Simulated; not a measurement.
# AlSi (quartet): correlated methods under varied settings

Aim: run AlSi (quartet) at one geometry under a spread of methods and options, and see what each costs and gives.

Program: an electronic-structure code, Gaussian basis. Level of theory: the settings change from run to run. These are calculated values, not measurements.

15 further runs of the same task are left out: 2 for a known fault of the program, 5 that didn't finish, 8 set aside as unsound or not needed. Runs told in other sessions of the task aren't counted.

## 1. The geometry

The geometry is a PBE0/def2-TZVP stationary point (not a proven minimum) of the parent state, kept for this charge and spin.

2 atoms, charge 0, spin multiplicity 4.

Atoms are counted from 1 here; the program's logs count them from 0.

Bond lengths: Si1–Al2 2.398 Å.

## 2. CASSCF(3,4)/def2-mTZVP

File in.yaml:

```yaml
crystal:
  periodic: [false, false, false]
  atoms:
    - {symbol: Si, position_ang: [0.000000, 0.000000, 0.000000]}
    - {symbol: Al, position_ang: [0.000000, 0.000000, 2.397686]}
basis:
  gaussian: {orbitals: def2-mTZVP}
magnetization: {spin_polarized: false, initial_magnetization: 3}
correlation: {active_space: {window: {electrons: 3, orbitals: 4}}}
```

The run is started by

```bash
$ dft run in.yaml --threads 1 --pin off --events-out ev --progress --plain --max-ram 2393MiB
```

Standard output:

```text
Functional definition: HF
  name "HF"
  cite "Fock, Z. Phys. 61, 126 (1930) doi:10.1007/BF01340294"
  parent pbe
  exchange = exact_x
  correlation = 0
373 factors; integrals over basis functions are off by at most 9.2e-4 eV
mean field evaluation 1: about -14442.6684 eV, gradient 4.5e0 eV
mean field evaluation 2: about -14442.7042 eV, gradient 4.6e0 eV
mean field evaluation 4: about -14443.0199 eV, gradient 1.4e0 eV
mean field evaluation 8: about -14443.0808 eV, gradient 2.9e-1 eV
mean field evaluation 16: about -14441.7764 eV, gradient 7.1e0 eV
mean field -14443.09099737 eV, -530.7738042747 hartree, gradient 4.6e-6 eV, S^2 3.750000; 2 other end points of the search recorded, 0 dependent functions left out
reference -14443.09099737 eV, -530.7738042747 hartree; 15, 12 occupied and 29, 32 virtual orbitals, 373 factors
state -14443.09099737 eV, -530.7738042747 hartree
Total energy: -14443.09099737 eV, -530.7738042747 hartree
```

It took 0.73 s on 1 thread of AMD EPYC 7B13, shared host.

From the report: 4 determinants; active occupations 1.00, 1.00, 1.00, 0.00. With so small a space the active step adds no correlation: the energy is the mean field's.

## 3. CCSDT(Q)/B on UHF/6-31G

File in.yaml:

```yaml
crystal:
  periodic: [false, false, false]
  atoms:
    - {symbol: Si, position_ang: [0.000000, 0.000000, 0.000000]}
    - {symbol: Al, position_ang: [0.000000, 0.000000, 2.397686]}
basis:
  gaussian: {orbitals: 6-31G}
magnetization: {spin_polarized: true, initial_magnetization: 3}
correlation: {method: ccsdt_q_b, electrons: outside_noble_gas, diis_vectors: 4}
```

Launched as before.

Standard output, cut to the lines that bear on the results:

```text
Functional definition: HF
  name "HF"
  cite "Fock, Z. Phys. 61, 126 (1930) doi:10.1007/BF01340294"
  parent pbe
[...]
492 factors; integrals over basis functions are off by at most 1.2e-7 eV
[...]
mean field -14441.92381068 eV, -530.7309109551 hartree, gradient 1.5e-6 eV, S^2 3.767944; 8 other end points of the search recorded, 0 dependent functions left out
determinant -14441.92381068 eV, -530.7309109551 hartree, with singles and doubles -14443.85163325 eV, -530.8017571278 hartree
determinant -14439.60662860 eV, -530.6457560841 hartree, with singles and doubles -14441.12963831 eV, -530.7017256588 hartree
determinant -14439.52578714 eV, -530.6427852154 hartree, with singles and doubles -14441.43014503 eV, -530.7127690770 hartree
determinant -14439.15702561 eV, -530.6292334790 hartree, with singles and doubles -14441.23271412 eV, -530.7055136248 hartree
determinant -14438.69936785 eV, -530.6124148666 hartree, with singles and doubles -14441.03038176 eV, -530.6980780477 hartree
10 core orbitals not correlated: weight in the atoms' cores, before any rotation towards them, 1.000 or more for the frozen orbitals, at most 0.000 for the correlated occupied ones
reference -14441.92381068 eV, -530.7309109551 hartree; 5, 2 occupied and 11, 14 virtual orbitals, 492 factors
second order -1.27601988 eV of doubles, -0.00000000 eV of singles
cycle   1  -1.62774723 eV  change   -3.5e-1 eV  update   9.1e-2
[...]
cycle  18  -2.00630616 eV  change   -6.2e-7 eV  update   3.1e-7
perturbative correction -0.00492692 eV, -0.0001810611 hartree
Total energy: -14443.93504376 eV, -530.8048224074 hartree
```

It took 3.2 s on 1 thread of AMD EPYC 7B13, shared host.

From the report: ⟨S²⟩ of the determinant 3.768 (pure quartet: 3.75); correlation -2.0112 eV; T1 0.049; largest double amplitude 0.12.

## 4. CCSDT(Q)/B/STO-3G

File in.yaml:

```yaml
crystal:
  periodic: [false, false, false]
  atoms:
    - {symbol: Si, position_ang: [0.000000, 0.000000, 0.000000]}
    - {symbol: Al, position_ang: [0.000000, 0.000000, 2.397686]}
basis:
  gaussian: {orbitals: STO-3G}
magnetization: {spin_polarized: true, initial_magnetization: 3}
hamiltonian: {xc: {name: B3LYP}}
correlation: {method: ccsdt_q_b, electrons: valence}
output: {forces: true}
```

Same command.

Standard output, cut to the lines that bear on the results:

```text
Functional definition: B3LYP
  name "B3LYP"
  cite "Stephens, Devlin, Chabalowski & Frisch, J. Phys. Chem. 98, 11623 (1994) doi:10.1021/j100096a001"
  cite "Becke, Phys. Rev. A 38, 3098 (1988) doi:10.1103/PhysRevA.38.3098"
  cite "Lee, Yang & Parr, Phys. Rev. B 37, 785 (1988) doi:10.1103/PhysRevB.37.785"
  cite "Vosko, Wilk & Nusair, Can. J. Phys. 58, 1200 (1980) doi:10.1139/p80-159"
[...]
288 factors; integrals over basis functions are off by at most 2.6e-8 eV
[...]
mean field -14297.57924558 eV, -525.4263460277 hartree, gradient 3.9e-6 eV, S^2 3.751951; 0 other end points of the search recorded, 0 dependent functions left out
10 core orbitals not correlated: weight in the atoms' cores, before any rotation towards them, 0.999 or more for the frozen orbitals, at most 0.000 for the correlated occupied ones
reference -14270.33287272 eV, -524.4250602932 hartree; 5, 2 occupied and 3, 6 virtual orbitals, 288 factors
second order -1.27014900 eV of doubles, -0.20850751 eV of singles
cycle   1  -1.57622858 eV  change   -1.1e-1 eV  update   9.8e-2
[...]
cycle  15  -1.90997612 eV  change   -1.4e-7 eV  update   2.1e-7
perturbative correction -0.00648058 eV, -0.0002381569 hartree
[...]
Total energy: -14272.24932941 eV, -524.4954887778 hartree
Atom 0 at     0.000000     0.000000     0.000000 Å, force     0.000000     0.000000     1.748706 eV/Å
Atom 1 at     0.000000     0.000000     2.397686 Å, force    -0.000000     0.000000    -1.748706 eV/Å
Dipole moment:     0.000000    -0.000000     0.527619 e Å
```

Wall time 3.7 s (1 thread of AMD EPYC 7B13, shared host).

From the report: ⟨S²⟩ of the determinant 3.752 (pure quartet: 3.75); correlation -1.9165 eV; T1 0.032; largest double amplitude 0.11. The orbitals are Kohn-Sham ones, so correlation energy and T1 don't compare with those on Hartree-Fock orbitals.

## 5. CISD/cc-pVTZ

File in.yaml:

```yaml
crystal:
  periodic: [false, false, false]
  atoms:
    - {symbol: Si, position_ang: [0.000000, 0.000000, 0.000000]}
    - {symbol: Al, position_ang: [0.000000, 0.000000, 2.397686]}
basis:
  gaussian: {orbitals: cc-pVTZ}
magnetization: {spin_polarized: false, initial_magnetization: 3}
correlation: {active_space: {ras: {orbitals: [2, 3, 53], electrons: 7, max_holes: 2, max_particles: 2}, fixed_orbitals: true}}
scf: {lower_state_search: off}
output: {forces: true}
```

Launched as before.

Standard output, cut to the lines that bear on the results:

```text
Functional definition: HF
  name "HF"
  cite "Fock, Z. Phys. 61, 126 (1930) doi:10.1007/BF01340294"
  parent pbe
[...]
429 factors; integrals over basis functions are off by at most 9.9e-4 eV
[...]
mean field -14443.61040122 eV, -530.7928920139 hartree, gradient 3.0e-6 eV, S^2 3.750000; 0 other end points of the search recorded, 0 dependent functions left out
reference -14443.61040122 eV, -530.7928920139 hartree; 15, 12 occupied and 53, 56 virtual orbitals, 429 factors
state -14447.55706358 eV, -530.9379291805 hartree
[...]
Total energy: -14447.55706358 eV, -530.9379291805 hartree
Atom 0 at     0.000000     0.000000     0.000000 Å, force    -0.000000     0.000000    -0.274590 eV/Å
Atom 1 at     0.000000     0.000000     2.397686 Å, force     0.000000    -0.000000     0.274590 eV/Å
Dipole moment:    -0.000000    -0.000000     0.279870 e Å
Checks for a lower state left out: starts, cluster_reference, orbital_swaps, neighbouring_geometries, increment
```

Wall time 15 s (1 thread of AMD EPYC 7B13, shared host); peak memory 0.47 GiB.

From the report: 40,578 determinants.

## 6. CCSDT(Q)/B on UHF/6-31G*

File in.yaml:

```yaml
crystal:
  periodic: [false, false, false]
  atoms:
    - {symbol: Si, position_ang: [0.000000, 0.000000, 0.000000]}
    - {symbol: Al, position_ang: [0.000000, 0.000000, 2.397686]}
basis:
  gaussian: {orbitals: "6-31G*"}
magnetization: {spin_polarized: true, initial_magnetization: 3}
correlation: {method: ccsdt_q_b, electrons: outside_noble_gas}
output: {forces: true}
```

Same command.

Standard output, cut to the lines that bear on the results:

```text
Functional definition: HF
  name "HF"
  cite "Fock, Z. Phys. 61, 126 (1930) doi:10.1007/BF01340294"
  parent pbe
[...]
585 factors; integrals over basis functions are off by at most 1.4e-7 eV
[...]
mean field -14442.35303833 eV, -530.7466847803 hartree, gradient 5.8e-6 eV, S^2 3.766521; 10 other end points of the search recorded, 0 dependent functions left out
determinant -14442.35303833 eV, -530.7466847803 hartree, with singles and doubles -14445.65717394 eV, -530.8681095241 hartree
determinant -14440.13044927 eV, -530.6650061386 hartree, with singles and doubles -14443.03447379 eV, -530.7717270716 hartree
determinant -14439.92131453 eV, -530.6573205787 hartree, with singles and doubles -14443.21656592 eV, -530.7784188338 hartree
determinant -14439.53778753 eV, -530.6432262214 hartree, with singles and doubles -14442.64091984 eV, -530.7572642303 hartree
determinant -14439.18614919 eV, -530.6303037507 hartree, with singles and doubles -14442.79962487 eV, -530.7630965329 hartree
10 core orbitals not correlated: weight in the atoms' cores, before any rotation towards them, 1.000 or more for the frozen orbitals, at most 0.000 for the correlated occupied ones
reference -14442.35303833 eV, -530.7466847803 hartree; 5, 2 occupied and 23, 26 virtual orbitals, 585 factors
second order -2.52232867 eV of doubles, -0.00000000 eV of singles
cycle   1  -3.02558704 eV  change   -5.0e-1 eV  update   9.2e-2
[...]
cycle  17  -3.48992185 eV  change   -4.3e-7 eV  update   2.0e-7
perturbative correction -0.00913423 eV, -0.0003356769 hartree
[...]
Total energy: -14445.85209442 eV, -530.8752727197 hartree
Atom 0 at     0.000000     0.000000     0.000000 Å, force     0.000000    -0.000000    -0.245779 eV/Å
Atom 1 at     0.000000     0.000000     2.397686 Å, force     0.000000    -0.000000     0.245779 eV/Å
Dipole moment:     0.000000     0.000000     0.244757 e Å
```

It took 29 s on 1 thread of AMD EPYC 7B13, shared host; peak memory 0.35 GiB.

From the report: ⟨S²⟩ of the determinant 3.767 (pure quartet: 3.75); correlation -3.4991 eV; T1 0.044; largest double amplitude 0.11.

## 7. NEVPT2(5,9)/def2-SVP

File in.yaml:

```yaml
crystal:
  periodic: [false, false, false]
  atoms:
    - {symbol: Si, position_ang: [0.000000, 0.000000, 0.000000]}
    - {symbol: Al, position_ang: [0.000000, 0.000000, 2.397686]}
basis:
  gaussian: {orbitals: def2-SVP}
magnetization: {spin_polarized: false, initial_magnetization: 3}
hamiltonian: {pseudopotentials: {relativity: none}}
correlation: {method: sc_nevpt2, electrons: outside_noble_gas, active_space: {window: {electrons: 5, orbitals: 9}, states: [{multiplicity: 4, weights: [1, 0.5, 1]}, {multiplicity: 6, weights: [1]}]}}
output: {forces: true}
```

The command is unchanged.

Standard output, cut to the lines that bear on the results:

```text
Functional definition: HF
  name "HF"
  cite "Fock, Z. Phys. 61, 126 (1930) doi:10.1007/BF01340294"
  parent pbe
[...]
511 factors; integrals over basis functions are off by at most 1.6e-7 eV
[...]
mean field -14438.34616251 eV, -530.5994348096 hartree, gradient 1.4e-6 eV, S^2 3.750000; 2 other end points of the search recorded, 0 dependent functions left out
reference -14438.34616251 eV, -530.5994348096 hartree; 15, 12 occupied and 21, 24 virtual orbitals, 511 factors
state -14439.54804795 eV, -530.6436032849 hartree
state -14437.29306144 eV, -530.5607340591 hartree
state -14437.28315050 eV, -530.5603698388 hartree
state -14439.54804795 eV, -530.6436032849 hartree; corrected -14441.47282554 eV, -530.7143375568 hartree
state -14437.29306144 eV, -530.5607340591 hartree; corrected -14439.15688129 eV, -530.6292281755 hartree
state -14437.28315050 eV, -530.5603698388 hartree; corrected -14439.15421805 eV, -530.6291303029 hartree
state -14436.20644496 eV, -530.5208016400 hartree
state -14436.20644496 eV, -530.5208016400 hartree; corrected -14437.92913902 eV, -530.5841094792 hartree
[...]
WARN: the results are in doubt because close orbitals or states may skew the forces
Total energy: -14439.46703522 eV, -530.6406261219 hartree
Atom 0 at     0.000000     0.000000     0.000000 Å, force    -0.000000    -0.000000    -0.250958 eV/Å
Atom 1 at     0.000000     0.000000     2.397686 Å, force     0.000000     0.000000     0.250958 eV/Å
Dipole moment:     0.000000    -0.000000     0.176688 e Å
In doubt: close orbitals or states may skew the forces
```

Run time: 43 s. Hardware: 1 thread of AMD EPYC 7B13, shared host.

From the report: 576 determinants; active occupations (of the averaged states) 1.48, 1.05, 1.02, 0.77, 0.42, 0.24, 0.01, 0.01, 0.01. The program marks this result as in doubt; its last lines say why.

## 8. All runs side by side

Where basis and cores are those of an earlier UCCSDT(Q)/cc-pVTZ run (-14448.0431 eV), and the records show the same count of frozen orbitals and kind of state, the miss against it is given; a blank cell means that this couldn't be shown. † marks a result that the program doubts.

```tsv
level	correlated	functions	energy (eV)	from UCCSDT(Q) (meV)	time
CASSCF(3,4)/def2-mTZVP		44	-14443.0910		0.73 s
CCSDT(Q)/B on UHF/6-31G	outside noble gas	26	-14443.9350		3.2 s
CCSDT(Q)/B/STO-3G (on B3LYP orbitals)	valence	18	-14272.2493		3.7 s
CISD/cc-pVTZ	outside noble gas	68	-14447.5571	486.1	15 s
CCSDT(Q)/B on UHF/6-31G*	outside noble gas	38	-14445.8521		29 s
NEVPT2(5,9)/def2-SVP (mean of several states) †	outside noble gas	36	-14439.4670		43 s
```

## 9. Outcome

```
quantity                                                  value
    runs                                                      6
quickest                         CASSCF(3,4)/def2-mTZVP, 0.73 s
 slowest  NEVPT2(5,9)/def2-SVP (mean of several states) †, 43 s
```

**Reading.** Total energies in different bases, with other cores or another treatment of relativity can't be set against each other. NEVPT2(5,9)/def2-SVP (mean of several states) † took 59 times as long as CASSCF(3,4)/def2-mTZVP; the jobs differ in more than the method.
